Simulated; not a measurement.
# SiNH₃+ (doublet): wave-function methods side by side, cc-pVDZ, part 2 of 2

Gaussian basis; cc-pVDZ, core rule «outside noble gas», up to 6 orbitals frozen.

### Step 8. CCSDT(Q) on UHF

The input, in.yaml:

```yaml
crystal:
  periodic: [false, false, false]
  atoms:
    - {symbol: Si, position_ang: [0.000000, -0.029760, 0.504488]}
    - {symbol: N, position_ang: [0.000000, 0.114205, -1.081764]}
    - {symbol: H, position_ang: [0.000000, -1.262006, 1.342706]}
    - {symbol: H, position_ang: [0.000000, 1.204545, 1.315030]}
    - {symbol: H, position_ang: [0.000000, -0.700331, -1.682342]}
basis:
  gaussian: {orbitals: cc-pVDZ}
total_charge: 1
magnetization: {spin_polarized: true, initial_magnetization: 1}
correlation: {method: ccsdt_q, electrons: outside_noble_gas}
```

The run is started by

```sh
> dft run in.yaml --threads 2 --pin off --events-out ev --progress --plain --max-ram 24576MiB --backend cuda --devices 0, --max-vram 18GiB
```

Output:

```text
Functional definition: HF
  name "HF"
  cite "Fock, Z. Phys. 61, 126 (1930) doi:10.1007/BF01340294"
  parent pbe
  exchange = exact_x
  correlation = 0
884 factors; integrals over basis functions are off by at most 2.5e-7 eV
mean field evaluation 1: about -9367.8333 eV, gradient 4.6e1 eV
mean field evaluation 2: about -9367.8360 eV, gradient 4.6e1 eV
mean field evaluation 4: about -9380.0542 eV, gradient 6.3e0 eV
mean field evaluation 8: about -9381.7013 eV, gradient 4.0e-1 eV
mean field evaluation 16: about -9362.6931 eV, gradient 5.7e1 eV
mean field evaluation 32: about -9381.7056 eV, gradient 1.1e-4 eV
mean field evaluation 64: about -9381.6099 eV, gradient 1.2e0 eV
mean field evaluation 96: about -9381.6237 eV, gradient 2.4e-2 eV
mean field evaluation 128: about -9378.5671 eV, gradient 2.3e1 eV
mean field evaluation 160: about -9374.7452 eV, gradient 1.2e1 eV
mean field evaluation 192: about -9375.6707 eV, gradient 5.9e-3 eV
mean field evaluation 224: about -9375.2911 eV, gradient 1.8e1 eV
mean field evaluation 256: about -9372.2117 eV, gradient 8.2e0 eV
mean field evaluation 288: about -9374.1453 eV, gradient 3.1e0 eV
mean field evaluation 320: about -9373.2672 eV, gradient 5.3e-3 eV
mean field evaluation 352: about -9374.6922 eV, gradient 1.3e1 eV
mean field evaluation 384: about -9373.4198 eV, gradient 6.9e-1 eV
mean field evaluation 416: about -9372.2621 eV, gradient 4.2e-2 eV
mean field evaluation 448: about -9381.4704 eV, gradient 2.2e0 eV
mean field -9381.70564652 eV, -344.7713233610 hartree, gradient 3.1e-6 eV, S^2 0.780310; 7 other end points of the search recorded, 0 dependent functions left out
determinant -9381.70564652 eV, -344.7713233610 hartree, with singles and doubles -9388.44560537 eV, -345.0190122802 hartree
determinant -9381.62372478 eV, -344.7683127925 hartree, with singles and doubles -9388.17049044 eV, -345.0089019932 hartree
determinant -9381.70564652 eV, -344.7713233610 hartree, with singles and doubles -9388.44872775 eV, -345.0191270259 hartree
determinant -9381.62372478 eV, -344.7683127925 hartree, with singles and doubles -9388.17078677 eV, -345.0089128830 hartree
6 core orbitals not correlated: weight in the atoms' cores, before any rotation towards them, 1.000 or more for the frozen orbitals, at most 0.000 for the correlated occupied ones
reference -9381.70564652 eV, -344.7713233610 hartree; 6, 5 occupied and 35, 36 virtual orbitals, 884 factors
second order -5.80462073 eV of doubles, -0.00000000 eV of singles
cycle   1  -6.39843107 eV  change   -5.9e-1 eV  update   8.1e-2
cycle   2  -6.73647022 eV  change   -3.4e-1 eV  update   3.7e-2
cycle   3  -6.92689818 eV  change   -1.9e-1 eV  update   2.7e-2
cycle   4  -6.92877003 eV  change   -1.9e-3 eV  update   1.4e-2
cycle   5  -6.94271561 eV  change   -1.4e-2 eV  update   8.7e-3
cycle   6  -6.95610692 eV  change   -1.3e-2 eV  update   5.2e-3
cycle   7  -6.95588054 eV  change    2.3e-4 eV  update   2.5e-3
cycle   8  -6.95818775 eV  change   -2.3e-3 eV  update   1.4e-3
cycle   9  -6.95883236 eV  change   -6.4e-4 eV  update   5.8e-4
cycle  10  -6.95847207 eV  change    3.6e-4 eV  update   3.5e-4
cycle  11  -6.95882393 eV  change   -3.5e-4 eV  update   2.0e-4
cycle  12  -6.95883340 eV  change   -9.5e-6 eV  update   1.0e-4
cycle  13  -6.95881615 eV  change    1.7e-5 eV  update   4.8e-5
cycle  14  -6.95880442 eV  change    1.2e-5 eV  update   2.8e-5
cycle  15  -6.95877222 eV  change    3.2e-5 eV  update   1.6e-5
cycle  16  -6.95877052 eV  change    1.7e-6 eV  update   9.1e-6
cycle  17  -6.95877373 eV  change   -3.2e-6 eV  update   5.6e-6
cycle  18  -6.95877671 eV  change   -3.0e-6 eV  update   3.0e-6
cycle  19  -6.95877823 eV  change   -1.5e-6 eV  update   1.9e-6
cycle  20  -6.95877807 eV  change    1.6e-7 eV  update   9.5e-7
perturbative correction -0.01603919 eV, -0.0005894295 hartree
Total energy: -9388.68046378 eV, -345.0276431678 hartree
```

It took 14 s on 1 × H100 (card shared with other runs) with 2 threads of AMD EPYC 7R13, shared host; peak host memory 0.83 GiB.

From the report: ⟨S²⟩ of the determinant 0.780 (pure doublet: 0.75); correlation -6.9748 eV; T1 0.030; largest double amplitude 0.08.

### Step 9. CASSCF and MRCISD+Q, 11 electrons in 11 orbitals

in.yaml: that of step 8 with these lines changed.

```diff
@@ -11,3 +11,3 @@
 total_charge: 1
-magnetization: {spin_polarized: true, initial_magnetization: 1}
-correlation: {method: ccsdt_q, electrons: outside_noble_gas}
+magnetization: {spin_polarized: false, initial_magnetization: 1}
+correlation: {method: fic_mrcisd_q, electrons: outside_noble_gas, active_space: {window: {electrons: 11, orbitals: 11}, shells: [{species: H, l: s, shell: 1}, {species: "N", l: s, shell: 2}, {species: "N", l: p, shell: 2}, {species: Si, l: s, shell: 3}, {species: Si, l: p, shell: 3}]}}
```

The command is unchanged.

Output:

```text
Functional definition: HF
  name "HF"
  cite "Fock, Z. Phys. 61, 126 (1930) doi:10.1007/BF01340294"
  parent pbe
  exchange = exact_x
  correlation = 0
884 factors; integrals over basis functions are off by at most 2.5e-7 eV
mean field evaluation 1: about -9367.5975 eV, gradient 6.3e1 eV
mean field evaluation 2: about -9367.6001 eV, gradient 6.3e1 eV
mean field evaluation 4: about -9380.1996 eV, gradient 7.0e0 eV
mean field evaluation 8: about -9381.5709 eV, gradient 4.0e-1 eV
mean field evaluation 16: about -9381.5385 eV, gradient 3.2e-1 eV
mean field evaluation 32: about -9381.5718 eV, gradient 8.0e-2 eV
mean field evaluation 64: about -9381.5396 eV, gradient 1.5e-2 eV
mean field -9381.57172046 eV, -344.7664016693 hartree, gradient 1.4e-6 eV, S^2 0.750000; 8 other end points of the search recorded, 0 dependent functions left out
reference -9381.57172046 eV, -344.7664016693 hartree; 12, 11 occupied and 35, 36 virtual orbitals, 884 factors
state -9384.74238751 eV, -344.8829215340 hartree
contracted CI cycle   1: correlation 0.00000000 eV, 0.0000000000 hartree, residual 1.78e1 eV
contracted CI cycle   2: correlation -3.55174744 eV, -0.1305243111 hartree, residual 3.40e0 eV
contracted CI cycle   3: correlation -3.69383265 eV, -0.1357458463 hartree, residual 7.90e-1 eV
contracted CI cycle   4: correlation -3.70165825 eV, -0.1360334315 hartree, residual 2.10e-1 eV
contracted CI cycle   5: correlation -3.70215291 eV, -0.1360516101 hartree, residual 4.94e-2 eV
contracted CI cycle   6: correlation -3.70218106 eV, -0.1360526444 hartree, residual 1.28e-2 eV
contracted CI cycle   7: correlation -3.70218298 eV, -0.1360527151 hartree, residual 3.27e-3 eV
contracted CI cycle   8: correlation -3.70218310 eV, -0.1360527195 hartree, residual 8.10e-4 eV
state -9384.74238751 eV, -344.8829215340 hartree; corrected -9388.64116210 eV, -345.0261988577 hartree
Total energy: -9388.64116210 eV, -345.0261988577 hartree
Checks for a lower state left out: starts, orbital_swaps
```

Run time: 17 s. Hardware: 1 × H100 (card shared with other runs) with 2 threads of AMD EPYC 7R13, shared host; peak host memory 0.97 GiB.

From the report: 107,604 determinants; active occupations 1.99, 1.98, 1.97, 1.97, 1.95, 1.00, 0.04, 0.03, 0.02, 0.02, 0.01.

### Step 10. CASSCF and MRCISD+Q(relaxed), 11 electrons in 11 orbitals

The input, in.yaml:

```yaml
crystal:
  periodic: [false, false, false]
  atoms:
    - {symbol: Si, position_ang: [0.000000, -0.029760, 0.504488]}
    - {symbol: N, position_ang: [0.000000, 0.114205, -1.081764]}
    - {symbol: H, position_ang: [0.000000, -1.262006, 1.342706]}
    - {symbol: H, position_ang: [0.000000, 1.204545, 1.315030]}
    - {symbol: H, position_ang: [0.000000, -0.700331, -1.682342]}
basis:
  gaussian: {orbitals: cc-pVDZ}
total_charge: 1
magnetization: {spin_polarized: false, initial_magnetization: 1}
correlation: {method: fic_mrcisd_q_relaxed, electrons: outside_noble_gas, active_space: {window: {electrons: 11, orbitals: 11}, shells: [{species: H, l: s, shell: 1}, {species: "N", l: s, shell: 2}, {species: "N", l: p, shell: 2}, {species: Si, l: s, shell: 3}, {species: Si, l: p, shell: 3}]}}
```

Same command.

Output:

```text
Functional definition: HF
  name "HF"
  cite "Fock, Z. Phys. 61, 126 (1930) doi:10.1007/BF01340294"
  parent pbe
  exchange = exact_x
  correlation = 0
884 factors; integrals over basis functions are off by at most 2.5e-7 eV
mean field evaluation 1: about -9367.5975 eV, gradient 6.3e1 eV
mean field evaluation 2: about -9367.6001 eV, gradient 6.3e1 eV
mean field evaluation 4: about -9380.1996 eV, gradient 7.0e0 eV
mean field evaluation 8: about -9381.5709 eV, gradient 4.0e-1 eV
mean field evaluation 16: about -9381.5385 eV, gradient 3.2e-1 eV
mean field evaluation 32: about -9381.5718 eV, gradient 8.0e-2 eV
mean field evaluation 64: about -9381.5396 eV, gradient 1.5e-2 eV
mean field -9381.57172046 eV, -344.7664016693 hartree, gradient 1.4e-6 eV, S^2 0.750000; 8 other end points of the search recorded, 0 dependent functions left out
reference -9381.57172046 eV, -344.7664016693 hartree; 12, 11 occupied and 35, 36 virtual orbitals, 884 factors
state -9384.74238751 eV, -344.8829215340 hartree
contracted CI cycle   1: correlation -0.00000000 eV, -0.0000000000 hartree, residual 1.78e1 eV
contracted CI cycle   2: correlation -3.55174744 eV, -0.1305243111 hartree, residual 3.63e0 eV
contracted CI cycle   3: correlation -3.71011817 eV, -0.1363443279 hartree, residual 1.28e0 eV
contracted CI cycle   4: correlation -3.73030888 eV, -0.1370863227 hartree, residual 6.06e-1 eV
contracted CI cycle   5: correlation -3.73495357 eV, -0.1372570119 hartree, residual 2.63e-1 eV
contracted CI cycle   6: correlation -3.73592400 eV, -0.1372926748 hartree, residual 1.23e-1 eV
contracted CI cycle   7: correlation -3.73615641 eV, -0.1373012156 hartree, residual 6.98e-2 eV
contracted CI cycle   8: correlation -3.73623257 eV, -0.1373040144 hartree, residual 4.21e-2 eV
contracted CI cycle   9: correlation -3.73625505 eV, -0.1373048406 hartree, residual 2.42e-2 eV
contracted CI cycle  10: correlation -3.73626239 eV, -0.1373051103 hartree, residual 1.28e-2 eV
contracted CI cycle  11: correlation -3.73626435 eV, -0.1373051824 hartree, residual 7.02e-3 eV
contracted CI cycle  12: correlation -3.73626491 eV, -0.1373052029 hartree, residual 3.55e-3 eV
contracted CI cycle  13: correlation -3.73626508 eV, -0.1373052093 hartree, residual 1.99e-3 eV
contracted CI cycle  14: correlation -3.73626514 eV, -0.1373052113 hartree, residual 1.12e-3 eV
state -9384.74238751 eV, -344.8829215340 hartree; corrected -9388.68339365 eV, -345.0277508385 hartree
Total energy: -9388.68339365 eV, -345.0277508385 hartree
Checks for a lower state left out: starts, orbital_swaps
```

Wall time 21 s (1 × H100 (card shared with other runs) with 2 threads of AMD EPYC 7R13, shared host); peak host memory 0.97 GiB.

From the report: 107,604 determinants; active occupations 1.99, 1.98, 1.97, 1.97, 1.95, 1.00, 0.04, 0.03, 0.02, 0.02, 0.01.

### Step 11. CASSCF and NEVPT2, 11 electrons in 11 orbitals

The input, in.yaml:

```yaml
crystal:
  periodic: [false, false, false]
  atoms:
    - {symbol: Si, position_ang: [0.000000, -0.029760, 0.504488]}
    - {symbol: N, position_ang: [0.000000, 0.114205, -1.081764]}
    - {symbol: H, position_ang: [0.000000, -1.262006, 1.342706]}
    - {symbol: H, position_ang: [0.000000, 1.204545, 1.315030]}
    - {symbol: H, position_ang: [0.000000, -0.700331, -1.682342]}
basis:
  gaussian: {orbitals: cc-pVDZ}
total_charge: 1
magnetization: {spin_polarized: false, initial_magnetization: 1}
correlation: {method: sc_nevpt2, electrons: outside_noble_gas, active_space: {window: {electrons: 11, orbitals: 11}, shells: [{species: H, l: s, shell: 1}, {species: "N", l: s, shell: 2}, {species: "N", l: p, shell: 2}, {species: Si, l: s, shell: 3}, {species: Si, l: p, shell: 3}]}}
```

Same command.

Output:

```text
Functional definition: HF
  name "HF"
  cite "Fock, Z. Phys. 61, 126 (1930) doi:10.1007/BF01340294"
  parent pbe
  exchange = exact_x
  correlation = 0
884 factors; integrals over basis functions are off by at most 2.5e-7 eV
mean field evaluation 1: about -9367.5975 eV, gradient 6.3e1 eV
mean field evaluation 2: about -9367.6001 eV, gradient 6.3e1 eV
mean field evaluation 4: about -9380.1996 eV, gradient 7.0e0 eV
mean field evaluation 8: about -9381.5709 eV, gradient 4.0e-1 eV
mean field evaluation 16: about -9381.5385 eV, gradient 3.2e-1 eV
mean field evaluation 32: about -9381.5718 eV, gradient 8.0e-2 eV
mean field evaluation 64: about -9381.5396 eV, gradient 1.5e-2 eV
mean field -9381.57172046 eV, -344.7664016693 hartree, gradient 1.4e-6 eV, S^2 0.750000; 8 other end points of the search recorded, 0 dependent functions left out
reference -9381.57172046 eV, -344.7664016693 hartree; 12, 11 occupied and 35, 36 virtual orbitals, 884 factors
state -9384.74238751 eV, -344.8829215340 hartree
state -9384.74238751 eV, -344.8829215340 hartree; corrected -9387.69791032 eV, -344.9915349940 hartree
Total energy: -9387.69791032 eV, -344.9915349940 hartree
Checks for a lower state left out: starts, orbital_swaps
```

Run time: 14 s. Hardware: 1 × H100 (card shared with other runs) with 2 threads of AMD EPYC 7R13, shared host; peak host memory 0.78 GiB.

From the report: 107,604 determinants; active occupations 1.99, 1.98, 1.97, 1.97, 1.95, 1.00, 0.04, 0.03, 0.02, 0.02, 0.01.

### Step 12. How many determinants matter

Natural occupations of the CASSCF valence state about the gap (report; correlated orbitals 2 to 11): 1.981, 1.973, 1.969, 1.955, 1.000, 0.045, 0.035, 0.022, 0.021, 0.014. The count of effectively unpaired electrons, Σ n²(2 − n)², is 1.03; a single determinant of this spin has 1.

### Step 13. The ladder

The yardstick is UCCSDT(Q), where the cluster series has nearly closed. Rows without a time come out of other runs: HF, MP2 and CCSD of CCSD(T), CCSDT of CCSDT(Q), CASSCF and MRCISD of the multireference runs. The times of RCCSD(T), UCCSD(T) include forces.

Differences are taken before rounding.

| method | energy from the lowest RHF (kcal/mol) | from UCCSDT(Q) (kcal/mol) | time |
| --- | --- | --- | --- |
| RHF | 0.00 | +163.93 |  |
| UHF | -3.09 | +160.84 |  |
| RMP2 | -136.81 | +27.12 |  |
| UMP2 | -136.95 | +26.99 |  |
| CISD | -146.58 | +17.35 | 3.2 s |
| RCCSD | -158.51 | +5.42 |  |
| UCCSD | -158.59 | +5.35 |  |
| RCCSD(T) | -162.73 | +1.20 | 27 s |
| UCCSD(T) | -162.73 | +1.20 | 9 s |
| BCCD(T) | -162.76 | +1.17 | 6 s |
| RCCSDT | -163.55 | +0.38 |  |
| UCCSDT | -163.56 | +0.37 |  |
| RCCSDT(Q) | -163.89 | +0.05 | 15 s (GPU) |
| UCCSDT(Q) | -163.93 | 0 | 14 s (GPU) |
| CASSCF valence | -73.12 | +90.81 |  |
| NEVPT2 valence | -141.28 | +22.66 | 14 s (GPU) |
| MRCISD valence | -158.49 | +5.44 |  |
| MRCISD+Q valence | -163.03 | +0.91 | 17 s (GPU) |
| MRCISD+Q(relaxed) valence | -164.00 | -0.07 | 21 s (GPU) |

Some runs used a GPU and others CPU threads alone; cost is compared among the CPU runs only.

Among the levels timed on like hardware, those that no quicker one beats, quickest first: CISD (3.2 s, +17.35 kcal/mol); BCCD(T) (6 s, +1.17 kcal/mol).

### Step 14. Results

What follows sums up all 2 parts.

| quantity | value |
| --- | --- |
| UCCSDT(Q) below the RHF energy | -7.1088 eV |
| RMP2 from UCCSDT(Q) | +27.12 kcal/mol |
| UMP2 from UCCSDT(Q) | +26.99 kcal/mol |
| RCCSD from UCCSDT(Q) | +5.42 kcal/mol |
| RCCSD(T) from UCCSDT(Q) | +1.20 kcal/mol |
| UCCSD(T) from UCCSDT(Q) | +1.20 kcal/mol |
| RCCSDT(Q) from UCCSDT(Q) | +0.05 kcal/mol |
| NEVPT2 valence from UCCSDT(Q) | +22.66 kcal/mol |
| MRCISD+Q valence from UCCSDT(Q) | +0.91 kcal/mol |
| MRCISD+Q(relaxed) valence from UCCSDT(Q) | -0.07 kcal/mol |
| levels within 1 kcal/mol (43 meV) | RCCSDT, UCCSDT, RCCSDT(Q), MRCISD+Q valence, MRCISD+Q(relaxed) valence |
| T1 diagnostic | 0.032 |
| effectively unpaired electrons | 1.03 |

RCCSD(T) lands +1.20 kcal/mol from the yardstick (0.7 % of the correlation energy). One determinant dominates. Of the multireference levels listed MRCISD+Q(relaxed) valence comes nearest in total energy (-0.07 kcal/mol), which doesn't show that its space is the better one. These misses are within one basis, not against nature; the frozen cores of restricted and unrestricted runs differ, which can shift their rows.

For cost: BCCD(T) gets within 1.17 kcal/mol in 6 s; the quickest level in the cost chart, CISD, takes 3.2 s and misses by 17.35 kcal/mol.
